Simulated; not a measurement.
With DFT-HSE06 with PAW potentials, GeS in the orthorhombic phase (Pnma; Ge on 4c, S on 4c) relaxes to a = 8.475 Å, b = 3.598 Å, c = 5.624 Å. Ge has 3 nearest neighbours from 2.43 Å (trigonal pyramidal); S has 3 nearest neighbours from 2.43 Å (trigonal pyramidal).

It is gapped at this level: 1.23 eV (indirect). Gap from HSE06 with spin–orbit coupling: 1.22 eV (at the special points and the edges found without it).

An equation-of-state fit gives a bulk modulus of 15.6 GPa. Bader charges are Ge +0.91, S -0.91 e.

Measured, for comparison: gap (eV) 1.65 [room temperature; as given in M. J. van Setten, M. Giantomassi, X. Gonze et al., Physical review. B. (2017), arXiv:1709.07349] against 1.23 (1.22 with spin–orbit coupling). The calculation is for a static lattice.

The HSE06 relaxation kept the symmetry of its start. The volume moved by 54 % from the start of the relaxation. The hybrid was solved on a coarse mesh, the path and, where they were found, the r²SCAN edge points; its band edges are the extreme levels among these. Scalar-relativistic: spin–orbit coupling is off unless named, which matters more the heavier the elements.

Potentials: the later of the program's two PAW sets.
